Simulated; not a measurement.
Task: CrO2 (rutile, space group No. 136) is relaxed with PBE (plane waves, PAW). What lattice parameters of the conventional cell result?

Result: a = 4.444 Å, c = 2.922 Å.

These are the values of the symmetrised cell.

Task: Give the free coordinates with the occupied sites.

Result: In one choice of origin and axes:

```
atom  site  symmetry       x       y       z
----  ----  --------  ------  ------  ------
Cr      2b      m.mm  0.0000  0.0000  0.5000
O       4f      m.2m  0.1964  0.1964  0.0000
```

Task: Is it a metal or does it have a gap at this level?

Result: No gap at this level.

Measured, for comparison: gap (eV) 0.00 [metal; temperature not stated; as given in Steven P. Lewis, Philip B. Allen, Taizo Sasaki, Physical review. B, Condensed matter (1997), arXiv:mtrl-th/9608006] against 0.00; a (Å) 4.419 [room temperature; as given in Zenji Hiroi, Progress in Solid State Chemistry (2015), arXiv:1503.02262] against 4.444; c (Å) 2.915 [room temperature; as given in Zenji Hiroi, Progress in Solid State Chemistry (2015), arXiv:1503.02262] against 2.922. The calculation is for a static lattice.

Space group P4_2/mnm (rutile). The PBE relaxation kept the symmetry of its start. The final state is ferromagnetic, chosen from 2 collinear starts compared on coarse meshes (ties went to the first, and starts can fall back to one state), not a proven ground state. Textbook magnetic order: ferromagnetic. No Hubbard U is applied. The compound may be a true metal, but semilocal functionals without U, or a wrong spin order, can also close a gap.

Potentials: the later of the program's two PAW sets.
